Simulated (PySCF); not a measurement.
Computed and reference excited states of `CN(C)c1ccccc1`

Published values to compare with (the computed states carry no symmetry labels, so the two lists aren't matched line by line):

| state | E (eV) | f | kind of transition | source |
| --- | --- | --- | --- | --- |
| 3A1(π→π*) | 3.97 |  | vertical absorption | [1] |
| 3B2(π→π*) | 4.00 |  | vertical absorption | [1] |
| 1B2(π→π*) | 4.30 |  | absorption maximum | [2] |
| 1B2(π→π*) | 4.40 |  | vertical absorption | [1] |
| 1B2(π→π*) | 4.40 |  | vertical absorption | [3] |
| 1B1(Ryd) | 4.52 |  | vertical absorption | [1] |
| 1A2(Ryd) | 5.11 |  | vertical absorption | [1] |
| 1A1(π→π*) | 5.15 |  | absorption maximum | [2] |
| 1B1(Ryd) | 5.16 |  | vertical absorption | [1] |
| 1A1(Ryd) | 5.33 |  | vertical absorption | [1] |
| 1A1(π→π*) | 5.40 |  | vertical absorption | [3] |
| 1A1(π→π*) | 5.40 |  | vertical absorption | [1] |

[1] computed, theoretical best estimate (aug-cc-pVTZ), gas; Loos, Jacquemin, substituted benzenes, arXiv:2401.13809 (2024)
[2] measured, gas; Loos, Jacquemin, substituted benzenes, arXiv:2401.13809 (2024)
[3] computed, theoretical best estimate (aug-cc-pVQZ), gas; Loos, Comin, Blase, Jacquemin, intramolecular charge-transfer excitations (2021), arXiv:2103.02947

Compound: C₈H₁₁N.
SMILES: `N(C)(c1ccccc1)C`

The calculation used TDDFT wB97X-D/def2-SVPD, vertical, gas phase, core orbitals frozen in the response in PySCF 2.14.0, density-fitted response routines. Isolated species at its PBE0-D3(BJ)/def2-SVP geometry, gas phase. Torsions of this conformer, `[CH3:1][N:2]([CH3:3])[c:4]1[cH:5][cH:6][cH:7][cH:8][cH:9]1`: C1–N2–C4–C5 8°.

Computed singlets: 4.73 eV (f 0.047); 5.45 eV (f 0.251); 5.71 eV (f 0.045); 6.57 eV (f 0.001); 6.59 eV (f 0.018); 6.68 eV (f 0.150); 6.74 eV (f 0.542); 6.83 eV (f 0.044); 7.10 eV (f 0.030); 7.37 eV (f 0.001). Computed triplets (Tamm–Dancoff): 3.94, 3.94, 4.67, 5.61 eV.

Task: How does the lowest computed singlet compare with the best estimate listed for the lowest singlet (vertical absorption)?

Result: 4.73 eV against 4.40 eV for 1B2(π→π*) [1]: a difference of +0.33 eV. Geometry and basis of the two calculations needn't be the same.

Task: How does the lowest computed triplet compare with the best estimate listed for the lowest triplet (vertical absorption)?

Result: 3.94 eV against 3.97 eV for 3A1(π→π*) [1]: a difference of -0.03 eV. Geometry and basis of the two calculations needn't be the same.

A measured band maximum holds vibronic effects and, in solution, solvent shifts, so it needn't equal the vertical energy.

From S10 up the states lie above the vertical ionisation energy of 7.23 eV (ΔSCF), that is within the continuum, which a finite basis only mimics.

Timing: the TDDFT wB97X-D/def2-SVPD run behind this (20 atoms in its input) took 2.7 min (wall time) on one thread (processor not recorded).
